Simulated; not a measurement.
In r²SCAN+D4 in a plane-wave PAW code, Al in the fcc (Cu type) structure (Fm-3m) relaxes to a = 3.975 Å. Al has 12 nearest neighbours from 2.81 Å (cuboctahedral).

Electronic character: metallic (no gap).

An equation-of-state fit gives a bulk modulus of 95.2 GPa. The relaxed-ion elastic constants in GPa are C11 = 148, C12 = 70.2, C44 = 48.9. The elastic constants imply a Debye temperature near 525 K.

Measured, for comparison: a (Å) 4.018 [static lattice; 0 K; as given in Daniel Mejia-Rodriguez, S. B. Trickey, Physical review. B. (2018), arXiv:1807.09216] against 3.975; B₀ (GPa) 80.8 [static lattice; 0 K; as given in H. Levämäki, M. P. J. Punkkinen, K. Kokko et al., Physical Review B (2014), arXiv:1402.3671] against 95.2; C11 (GPa) 114 [0 K or low temperature; 0 K; as given in Changle Li, Song Lu, Levente Vitos, Scripta Materialia (2021), arXiv:2102.01972] against 148. The calculation is for a static lattice.

The r²SCAN+D4 relaxation kept the symmetry of its start. The pairwise dispersion correction was not fitted to metals. As this level gives no gap, shear constants depend on the k-mesh and smearing (Fermi–Dirac, 0.1 eV here).

Potentials: the earlier of the program's two PAW sets. The files were generated under PBE; for other functionals the program regenerates the frozen cores, and for LDA and PBEsol the local potential too.
